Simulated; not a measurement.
**AlH3 (singlet): from Hartree-Fock to the top rungs at distance Al1–H3 = 2.185 Å, cc-pVDZ**

How much of the correlation energy of AlH3 (singlet) does each wave-function method recover here?

The runs use an electronic-structure code, Gaussian basis; cc-pVDZ, core rule «outside noble gas», up to 5 orbitals frozen.

The runs, in order: UHF; CCSD(T) on RHF; BCCD(T) on RHF; CISD; CCSDT(Q) on RHF; CCSDTQ on RHF; CASSCF and MRCISD+Q, 2 electrons in 2 orbitals; CASSCF and NEVPT2, 2 electrons in 2 orbitals; CASSCF and MRCISD+Q, 6 electrons in 7 orbitals; CASSCF and MRCISD+Q(relaxed), 6 electrons in 7 orbitals; CASSCF and NEVPT2, 6 electrons in 7 orbitals; Full CI.

21 further runs of the same task are left out: 9 for a known fault of the program, 9 that didn't finish, 3 set aside as unsound or not needed.

## 1. What is computed

The geometry derives from a PBE0/def2-TZVP stationary point (not a proven minimum). One bond is set to the value named and the two fragments are kept rigid.

4 atoms, charge 0, spin multiplicity 1.

Atoms are counted from 1 here; the program's logs count them from 0.

Bond lengths: Al1–H2 1.586 Å, Al1–H4 1.586 Å. Angles: H2–Al1–H4 120.0°.

As a file:

```mol
AlH3
  3D, bonds by distance, orders not assigned

  4  2  0  0  0  0  0  0  0  0999 V2000
    0.0102   -0.0173    0.0000 Al  0  0
    1.5960   -0.0023   -0.0000 H   0  0
   -1.1002    1.8645   -0.0038 H   0  0
   -0.7696   -1.3982    0.0029 H   0  0
  1  2  8  0
  1  4  8  0
M  END
```

In the tables R marks a restricted determinant and U an unrestricted one; 'valence' is the active space of 6 electrons in 7 orbitals; 'pair' is the active space of 2 electrons in 2 orbitals; energies count from the table's Hartree-Fock row.

## 2. UHF

in.yaml reads:

```yaml
crystal:
  periodic: [false, false, false]
  atoms:
    - {symbol: Al, position_ang: [0.010228, -0.017334, 0.000035]}
    - {symbol: H, position_ang: [1.596004, -0.002283, -0.000048]}
    - {symbol: H, position_ang: [-1.100182, 1.864473, -0.003809]}
    - {symbol: H, position_ang: [-0.769625, -1.398179, 0.002908]}
basis:
  gaussian: {orbitals: cc-pVDZ}
magnetization: {spin_polarized: true, initial_magnetization: 0}
hamiltonian: {xc: hf}
output: {orbitals: {seedname: orbitals}}
```

The run is started by

```console
$ dft run in.yaml --threads 1 --pin off --events-out ev --progress --plain --max-ram 2393MiB
```

Output:

```text
Functional definition: HF
  name "HF"
  cite "Fock, Z. Phys. 61, 126 (1930) doi:10.1007/BF01340294"
  parent pbe
  exchange = exact_x
  correlation = 0
308 factors; integrals over basis functions are off by at most 1.5e-3 eV
mean field evaluation 1: about -6627.7709 eV, gradient 6.0e0 eV
mean field evaluation 2: about -6627.7713 eV, gradient 6.0e0 eV
mean field evaluation 4: about -6628.2548 eV, gradient 2.4e-1 eV
mean field evaluation 8: about -6628.2554 eV, gradient 1.9e-5 eV
mean field evaluation 16: about -6625.9513 eV, gradient 7.7e0 eV
mean field -6628.25535658 eV, -243.5838915616 hartree, gradient 1.9e-5 eV, S^2 0.000000; 0 other end points of the search recorded, 0 dependent functions left out
reference -6628.25535658 eV, -243.5838915616 hartree; 8, 8 occupied and 25, 25 virtual orbitals, 308 factors
Total energy: -6628.25535658 eV, -243.5838915616 hartree
```

Run time: 0.15 s. Hardware: 1 thread of Arm Neoverse V2, shared host.

From the report: ⟨S²⟩ of the determinant 0.000 (pure singlet: 0.00).

The unrestricted search falls back on the restricted solution.

## 3. CCSD(T) on RHF

in.yaml: that of step 2 with these lines changed.

```diff
@@ -9,4 +9,4 @@
   gaussian: {orbitals: cc-pVDZ}
-magnetization: {spin_polarized: true, initial_magnetization: 0}
-hamiltonian: {xc: hf}
-output: {orbitals: {seedname: orbitals}}
+magnetization: {spin_polarized: false}
+correlation: {method: ccsd_t, electrons: outside_noble_gas}
+output: {forces: true}
```

The command is unchanged.

Output:

```text
Functional definition: HF
  name "HF"
  cite "Fock, Z. Phys. 61, 126 (1930) doi:10.1007/BF01340294"
  parent pbe
  exchange = exact_x
  correlation = 0
308 factors; integrals over basis functions are off by at most 1.5e-3 eV
mean field evaluation 1: about -6627.7709 eV, gradient 8.6e0 eV
mean field evaluation 2: about -6627.7713 eV, gradient 8.5e0 eV
mean field evaluation 4: about -6628.2546 eV, gradient 3.3e-1 eV
mean field evaluation 8: about -6628.2554 eV, gradient 2.5e-5 eV
mean field evaluation 16: about -6628.2554 eV, gradient 4.3e-7 eV
mean field -6628.25535658 eV, -243.5838915616 hartree, gradient 4.3e-7 eV, S^2 0.000000; 0 other end points of the search recorded, 0 dependent functions left out
5 core orbitals not correlated: weight in the atoms' cores, before any rotation towards them, 1.000 or more for the frozen orbitals, at most 0.000 for the correlated occupied ones
reference -6628.25535658 eV, -243.5838915616 hartree; 3, 3 occupied and 25, 25 virtual orbitals, 308 factors
second order -2.12414831 eV of doubles, -0.00000000 eV of singles
cycle   1  -2.61926478 eV  change   -5.0e-1 eV  update   6.2e-2
cycle   2  -2.85829040 eV  change   -2.4e-1 eV  update   2.7e-2
cycle   3  -2.86443074 eV  change   -6.1e-3 eV  update   7.0e-3
cycle   4  -2.86493170 eV  change   -5.0e-4 eV  update   1.7e-3
cycle   5  -2.86481011 eV  change    1.2e-4 eV  update   5.9e-4
cycle   6  -2.86465384 eV  change    1.6e-4 eV  update   1.7e-4
cycle   7  -2.86472594 eV  change   -7.2e-5 eV  update   4.8e-5
cycle   8  -2.86473547 eV  change   -9.5e-6 eV  update   1.9e-5
cycle   9  -2.86472492 eV  change    1.1e-5 eV  update   4.9e-6
cycle  10  -2.86472686 eV  change   -1.9e-6 eV  update   9.7e-7
perturbative correction -0.04235520 eV, -0.0015565250 hartree
the calculation of the forces begins
Total energy: -6631.16243865 eV, -243.6907248569 hartree
Atom 0 at     0.010228    -0.017334     0.000035 Å, force    -1.247213     2.113646    -0.004318 eV/Å
Atom 1 at     1.596004    -0.002283    -0.000048 Å, force    -0.030695     0.111180    -0.000228 eV/Å
Atom 2 at    -1.100182     1.864473    -0.003809 Å, force     1.360391    -2.305448     0.004709 eV/Å
Atom 3 at    -0.769625    -1.398179     0.002908 Å, force    -0.082483     0.080621    -0.000164 eV/Å
Dipole moment:     0.112262    -0.190250     0.000389 e Å
```

It took 0.33 s on 1 thread of Arm Neoverse V2, shared host.

From the report: correlation -2.9071 eV; T1 0.015; largest double amplitude 0.13.

## 4. BCCD(T) on RHF

in.yaml: that of step 3 with these lines changed.

```diff
@@ -10,3 +10,2 @@
 magnetization: {spin_polarized: false}
-correlation: {method: ccsd_t, electrons: outside_noble_gas}
-output: {forces: true}
+correlation: {method: bccd_t, electrons: outside_noble_gas}
```

The command is unchanged.

Output:

```text
Functional definition: HF
  name "HF"
  cite "Fock, Z. Phys. 61, 126 (1930) doi:10.1007/BF01340294"
  parent pbe
  exchange = exact_x
  correlation = 0
308 factors; integrals over basis functions are off by at most 1.5e-3 eV
mean field evaluation 1: about -6627.7709 eV, gradient 8.6e0 eV
mean field evaluation 2: about -6627.7713 eV, gradient 8.5e0 eV
mean field evaluation 4: about -6628.2546 eV, gradient 3.3e-1 eV
mean field evaluation 8: about -6628.2554 eV, gradient 2.5e-5 eV
mean field evaluation 16: about -6628.2554 eV, gradient 4.3e-7 eV
mean field -6628.25535658 eV, -243.5838915616 hartree, gradient 4.3e-7 eV, S^2 0.000000; 0 other end points of the search recorded, 0 dependent functions left out
5 core orbitals not correlated: weight in the atoms' cores, before any rotation towards them, 1.000 or more for the frozen orbitals, at most 0.000 for the correlated occupied ones
reference -6628.25535658 eV, -243.5838915616 hartree; 3, 3 occupied and 25, 25 virtual orbitals, 308 factors
second order -2.12414831 eV of doubles, -0.00000000 eV of singles
cycle   1  -2.62639145 eV  change   -5.0e-1 eV  update   6.2e-2
cycle   2  -2.86093610 eV  change   -2.3e-1 eV  update   2.6e-2
cycle   3  -2.86355985 eV  change   -2.6e-3 eV  update   6.6e-3
cycle   4  -2.86354380 eV  change    1.6e-5 eV  update   1.6e-3
cycle   5  -2.86336584 eV  change    1.8e-4 eV  update   5.5e-4
cycle   6  -2.86316499 eV  change    2.0e-4 eV  update   1.6e-4
cycle   7  -2.86324987 eV  change   -8.5e-5 eV  update   4.8e-5
cycle   8  -2.86325731 eV  change   -7.4e-6 eV  update   1.7e-5
cycle   9  -2.86324470 eV  change    1.3e-5 eV  update   4.4e-6
cycle  10  -2.86324736 eV  change   -2.7e-6 eV  update   9.0e-7
perturbative correction -0.04420187 eV, -0.0016243887 hartree
Total energy: -6631.16280581 eV, -243.6907383501 hartree
```

Wall time 0.24 s (1 thread of Arm Neoverse V2, shared host).

From the report: correlation -2.9074 eV; largest double amplitude 0.13.

## 5. CISD

in.yaml: that of step 4 with these lines changed.

```diff
@@ -9,3 +9,2 @@
   gaussian: {orbitals: cc-pVDZ}
-magnetization: {spin_polarized: false}
-correlation: {method: bccd_t, electrons: outside_noble_gas}
+correlation: {active_space: {ras: {orbitals: [3, 0, 25], electrons: 6, max_holes: 2, max_particles: 2}, fixed_orbitals: true}}
```

Launched as before.

Output:

```text
Functional definition: HF
  name "HF"
  cite "Fock, Z. Phys. 61, 126 (1930) doi:10.1007/BF01340294"
  parent pbe
  exchange = exact_x
  correlation = 0
308 factors; integrals over basis functions are off by at most 1.5e-3 eV
mean field evaluation 1: about -6627.7709 eV, gradient 8.6e0 eV
mean field evaluation 2: about -6627.7713 eV, gradient 8.5e0 eV
mean field evaluation 4: about -6628.2546 eV, gradient 3.3e-1 eV
mean field evaluation 8: about -6628.2554 eV, gradient 2.5e-5 eV
mean field -6628.25535658 eV, -243.5838915616 hartree, gradient 4.3e-7 eV, S^2 0.000000; 0 other end points of the search recorded, 0 dependent functions left out
reference -6628.25535658 eV, -243.5838915616 hartree; 8, 8 occupied and 25, 25 virtual orbitals, 308 factors
state -6630.99797201 eV, -243.6846808195 hartree
Total energy: -6630.99797201 eV, -243.6846808195 hartree
```

It took 0.51 s on 1 thread of Arm Neoverse V2, shared host.

From the report: 2,272 determinants.

## 6. CCSDT(Q) on RHF

in.yaml: that of step 5 with these lines changed.

```diff
@@ -9,2 +9,3 @@
   gaussian: {orbitals: cc-pVDZ}
-correlation: {active_space: {ras: {orbitals: [3, 0, 25], electrons: 6, max_holes: 2, max_particles: 2}, fixed_orbitals: true}}
+magnetization: {spin_polarized: false}
+correlation: {method: ccsdt_q, electrons: outside_noble_gas}
```

The command is unchanged.

Output:

```text
Functional definition: HF
  name "HF"
  cite "Fock, Z. Phys. 61, 126 (1930) doi:10.1007/BF01340294"
  parent pbe
  exchange = exact_x
  correlation = 0
594 factors; integrals over basis functions are off by at most 2.4e-7 eV
mean field evaluation 1: about -6627.7708 eV, gradient 8.6e0 eV
mean field evaluation 2: about -6627.7712 eV, gradient 8.5e0 eV
mean field evaluation 4: about -6628.2547 eV, gradient 3.3e-1 eV
mean field evaluation 8: about -6628.2554 eV, gradient 2.6e-5 eV
mean field evaluation 16: about -6628.2554 eV, gradient 4.4e-7 eV
mean field -6628.25538313 eV, -243.5838925372 hartree, gradient 4.4e-7 eV, S^2 0.000000; 0 other end points of the search recorded, 0 dependent functions left out
5 core orbitals not correlated: weight in the atoms' cores, before any rotation towards them, 1.000 or more for the frozen orbitals, at most 0.000 for the correlated occupied ones
reference -6628.25538313 eV, -243.5838925372 hartree; 3, 3 occupied and 25, 25 virtual orbitals, 594 factors
second order -2.12421826 eV of doubles, -0.00000000 eV of singles
cycle   1  -2.61928344 eV  change   -5.0e-1 eV  update   6.4e-2
cycle   2  -2.90225575 eV  change   -2.8e-1 eV  update   3.0e-2
cycle   3  -2.91913901 eV  change   -1.7e-2 eV  update   9.2e-3
cycle   4  -2.92330850 eV  change   -4.2e-3 eV  update   3.4e-3
cycle   5  -2.92292988 eV  change    3.8e-4 eV  update   1.0e-3
cycle   6  -2.92274881 eV  change    1.8e-4 eV  update   3.7e-4
cycle   7  -2.92292967 eV  change   -1.8e-4 eV  update   1.4e-4
cycle   8  -2.92297153 eV  change   -4.2e-5 eV  update   5.0e-5
cycle   9  -2.92294556 eV  change    2.6e-5 eV  update   1.2e-5
cycle  10  -2.92294378 eV  change    1.8e-6 eV  update   4.0e-6
cycle  11  -2.92294318 eV  change    6.0e-7 eV  update   1.7e-6
cycle  12  -2.92294363 eV  change   -4.4e-7 eV  update   5.3e-7
perturbative correction -0.00142526 eV, -0.0000523773 hartree
Total energy: -6631.17975202 eV, -243.6913611115 hartree
```

Run time: 0.66 s. Hardware: 1 thread of Arm Neoverse V2, shared host.

From the report: correlation -2.9244 eV; T1 0.016; largest double amplitude 0.14.

## 7. CCSDTQ on RHF

in.yaml: that of step 6 with these lines changed.

```diff
@@ -10,2 +10,2 @@
 magnetization: {spin_polarized: false}
-correlation: {method: ccsdt_q, electrons: outside_noble_gas}
+correlation: {method: ccsdtq, electrons: outside_noble_gas}
```

Same command.

Output:

```text
Functional definition: HF
  name "HF"
  cite "Fock, Z. Phys. 61, 126 (1930) doi:10.1007/BF01340294"
  parent pbe
  exchange = exact_x
  correlation = 0
594 factors; integrals over basis functions are off by at most 2.4e-7 eV
mean field evaluation 1: about -6627.7708 eV, gradient 8.6e0 eV
mean field evaluation 2: about -6627.7712 eV, gradient 8.5e0 eV
mean field evaluation 4: about -6628.2547 eV, gradient 3.3e-1 eV
mean field evaluation 8: about -6628.2554 eV, gradient 2.6e-5 eV
mean field evaluation 16: about -6628.2554 eV, gradient 4.4e-7 eV
mean field -6628.25538313 eV, -243.5838925372 hartree, gradient 4.4e-7 eV, S^2 0.000000; 0 other end points of the search recorded, 0 dependent functions left out
5 core orbitals not correlated: weight in the atoms' cores, before any rotation towards them, 1.000 or more for the frozen orbitals, at most 0.000 for the correlated occupied ones
reference -6628.25538313 eV, -243.5838925372 hartree; 3, 3 occupied and 25, 25 virtual orbitals, 594 factors
second order -2.12421826 eV of doubles, -0.00000000 eV of singles
cycle   1  -2.61928344 eV  change   -5.0e-1 eV  update   6.4e-2
cycle   2  -2.90324906 eV  change   -2.8e-1 eV  update   3.0e-2
cycle   3  -2.91878220 eV  change   -1.6e-2 eV  update   9.4e-3
cycle   4  -2.92461617 eV  change   -5.8e-3 eV  update   3.7e-3
cycle   5  -2.92489072 eV  change   -2.7e-4 eV  update   1.1e-3
cycle   6  -2.92472717 eV  change    1.6e-4 eV  update   4.1e-4
cycle   7  -2.92487411 eV  change   -1.5e-4 eV  update   1.6e-4
cycle   8  -2.92492514 eV  change   -5.1e-5 eV  update   5.9e-5
cycle   9  -2.92489828 eV  change    2.7e-5 eV  update   1.7e-5
cycle  10  -2.92489635 eV  change    1.9e-6 eV  update   6.6e-6
cycle  11  -2.92489502 eV  change    1.3e-6 eV  update   3.1e-6
cycle  12  -2.92489566 eV  change   -6.4e-7 eV  update   1.7e-6
cycle  13  -2.92489551 eV  change    1.5e-7 eV  update   8.1e-7
cycle  14  -2.92489526 eV  change    2.5e-7 eV  update   2.5e-7
Total energy: -6631.18027839 eV, -243.6913804556 hartree
```

It took 7.5 s on 1 thread of Arm Neoverse V2, shared host.

From the report: correlation -2.9249 eV; T1 0.016; largest double amplitude 0.14.

## 8. CASSCF and MRCISD+Q, 2 electrons in 2 orbitals

in.yaml: that of step 7 with these lines changed.

```diff
@@ -9,3 +9,2 @@
   gaussian: {orbitals: cc-pVDZ}
-magnetization: {spin_polarized: false}
-correlation: {method: ccsdtq, electrons: outside_noble_gas}
+correlation: {method: fic_mrcisd_q, electrons: outside_noble_gas, active_space: {window: {electrons: 2, orbitals: 2}}}
```

The command is unchanged.

Output:

```text
Functional definition: HF
  name "HF"
  cite "Fock, Z. Phys. 61, 126 (1930) doi:10.1007/BF01340294"
  parent pbe
  exchange = exact_x
  correlation = 0
308 factors; integrals over basis functions are off by at most 1.5e-3 eV
mean field evaluation 1: about -6627.7709 eV, gradient 8.6e0 eV
mean field evaluation 2: about -6627.7713 eV, gradient 8.5e0 eV
mean field evaluation 4: about -6628.2546 eV, gradient 3.3e-1 eV
mean field evaluation 8: about -6628.2554 eV, gradient 2.5e-5 eV
mean field -6628.25535658 eV, -243.5838915616 hartree, gradient 4.3e-7 eV, S^2 0.000000; 0 other end points of the search recorded, 0 dependent functions left out
reference -6628.25535658 eV, -243.5838915616 hartree; 8, 8 occupied and 25, 25 virtual orbitals, 308 factors
state -6628.92496105 eV, -243.6084990717 hartree
contracted CI cycle   1: correlation 0.00000000 eV, 0.0000000000 hartree, residual 1.07e1 eV
contracted CI cycle   2: correlation -2.10133378 eV, -0.0772225921 hartree, residual 1.64e0 eV
contracted CI cycle   3: correlation -2.15617463 eV, -0.0792379561 hartree, residual 4.23e-1 eV
contracted CI cycle   4: correlation -2.16079348 eV, -0.0794076958 hartree, residual 1.55e-1 eV
contracted CI cycle   5: correlation -2.16134881 eV, -0.0794281036 hartree, residual 5.23e-2 eV
contracted CI cycle   6: correlation -2.16141449 eV, -0.0794305174 hartree, residual 2.04e-2 eV
contracted CI cycle   7: correlation -2.16142442 eV, -0.0794308825 hartree, residual 6.98e-3 eV
contracted CI cycle   8: correlation -2.16142544 eV, -0.0794309198 hartree, residual 2.20e-3 eV
contracted CI cycle   9: correlation -2.16142553 eV, -0.0794309232 hartree, residual 6.38e-4 eV
state -6628.92496105 eV, -243.6084990717 hartree; corrected -6631.19962871 eV, -243.6920915666 hartree
Total energy: -6631.19962871 eV, -243.6920915666 hartree
```

Run time: 0.39 s. Hardware: 1 thread of Arm Neoverse V2, shared host.

From the report: 4 determinants; active occupations 1.93, 0.07.

## 9. CASSCF and NEVPT2, 2 electrons in 2 orbitals

in.yaml: that of step 8 with these lines changed.

```diff
@@ -9,2 +9,2 @@
   gaussian: {orbitals: cc-pVDZ}
-correlation: {method: fic_mrcisd_q, electrons: outside_noble_gas, active_space: {window: {electrons: 2, orbitals: 2}}}
+correlation: {method: sc_nevpt2, electrons: outside_noble_gas, active_space: {window: {electrons: 2, orbitals: 2}}}
```

Launched as before.

Output:

```text
Functional definition: HF
  name "HF"
  cite "Fock, Z. Phys. 61, 126 (1930) doi:10.1007/BF01340294"
  parent pbe
  exchange = exact_x
  correlation = 0
308 factors; integrals over basis functions are off by at most 1.5e-3 eV
mean field evaluation 1: about -6627.7709 eV, gradient 8.6e0 eV
mean field evaluation 2: about -6627.7713 eV, gradient 8.5e0 eV
mean field evaluation 4: about -6628.2546 eV, gradient 3.3e-1 eV
mean field evaluation 8: about -6628.2554 eV, gradient 2.5e-5 eV
mean field -6628.25535658 eV, -243.5838915616 hartree, gradient 4.3e-7 eV, S^2 0.000000; 0 other end points of the search recorded, 0 dependent functions left out
reference -6628.25535658 eV, -243.5838915616 hartree; 8, 8 occupied and 25, 25 virtual orbitals, 308 factors
state -6628.92496105 eV, -243.6084990717 hartree
state -6628.92496105 eV, -243.6084990717 hartree; corrected -6630.55487091 eV, -243.6683971544 hartree
Total energy: -6630.55487091 eV, -243.6683971544 hartree
```

It took 0.27 s on 1 thread of Arm Neoverse V2, shared host.

From the report: 4 determinants; active occupations 1.93, 0.07.

## 10. CASSCF and MRCISD+Q, 6 electrons in 7 orbitals

in.yaml: that of step 9 with these lines changed.

```diff
@@ -9,2 +9,2 @@
   gaussian: {orbitals: cc-pVDZ}
-correlation: {method: sc_nevpt2, electrons: outside_noble_gas, active_space: {window: {electrons: 2, orbitals: 2}}}
+correlation: {method: fic_mrcisd_q, electrons: outside_noble_gas, active_space: {window: {electrons: 6, orbitals: 7}, shells: [{species: Al, l: s, shell: 3}, {species: Al, l: p, shell: 3}, {species: H, l: s, shell: 1}]}}
```

Same command.

Output:

```text
Functional definition: HF
  name "HF"
  cite "Fock, Z. Phys. 61, 126 (1930) doi:10.1007/BF01340294"
  parent pbe
  exchange = exact_x
  correlation = 0
594 factors; integrals over basis functions are off by at most 2.4e-7 eV
mean field evaluation 1: about -6627.7708 eV, gradient 8.6e0 eV
mean field evaluation 2: about -6627.7712 eV, gradient 8.5e0 eV
mean field evaluation 4: about -6628.2547 eV, gradient 3.3e-1 eV
mean field evaluation 8: about -6628.2554 eV, gradient 2.6e-5 eV
mean field -6628.25538313 eV, -243.5838925372 hartree, gradient 4.4e-7 eV, S^2 0.000000; 0 other end points of the search recorded, 0 dependent functions left out
reference -6628.25538313 eV, -243.5838925372 hartree; 8, 8 occupied and 25, 25 virtual orbitals, 594 factors
state -6629.77845199 eV, -243.6398642853 hartree
contracted CI cycle   1: correlation 0.00000000 eV, 0.0000000000 hartree, residual 8.72e0 eV
contracted CI cycle   2: correlation -1.28342691 eV, -0.0471650689 hartree, residual 2.01e0 eV
contracted CI cycle   3: correlation -1.35309567 eV, -0.0497253486 hartree, residual 5.76e-1 eV
contracted CI cycle   4: correlation -1.35779179 eV, -0.0498979280 hartree, residual 1.47e-1 eV
contracted CI cycle   5: correlation -1.35811025 eV, -0.0499096312 hartree, residual 3.49e-2 eV
contracted CI cycle   6: correlation -1.35813087 eV, -0.0499103889 hartree, residual 9.73e-3 eV
contracted CI cycle   7: correlation -1.35813238 eV, -0.0499104443 hartree, residual 2.57e-3 eV
contracted CI cycle   8: correlation -1.35813249 eV, -0.0499104483 hartree, residual 8.04e-4 eV
state -6629.77845199 eV, -243.6398642853 hartree; corrected -6631.17855582 eV, -243.6913171523 hartree
Total energy: -6631.17855582 eV, -243.6913171523 hartree
Checks for a lower state left out: starts, orbital_swaps
```

Wall time 0.99 s (1 thread of Arm Neoverse V2, shared host).

From the report: 321 determinants; active occupations 1.98, 1.97, 1.93, 0.08, 0.02, 0.02, 0.00.

[end of part 1 of 2]
